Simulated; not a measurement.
CsCl-type TlCl was calculated with r²SCAN (PAW).

Run with plane-wave cutoff 600 eV, 6×6×6 k mesh, finite displacements, scalar-relativistic PAW data made under PBE.

Computed at the level's own relaxed cell.

Problem. Give the computed electronic dielectric constant ε∞, Born effective charge (magnitude), zone-centre TO phonon frequency and LO(Γ) frequency.

Solution. 
electronic dielectric constant ε∞: 4.93
Born effective charge (magnitude): 2.03 e
zone-centre TO phonon frequency: 46 cm⁻¹
LO(Γ) frequency: 162 cm⁻¹

Measured, for comparison: high-frequency dielectric constant 4.76 (300 K, no zero-point or thermal correction; as tabulated in Rakita et al. (2019), arXiv:1907.03971). Computed (rounded) less measured: high-frequency dielectric constant +4 %.

Spin–orbit coupling is not included; it can shift volumes and moduli of such heavy elements.

Cost on a shared machine: roughly 3.0 core-minutes.
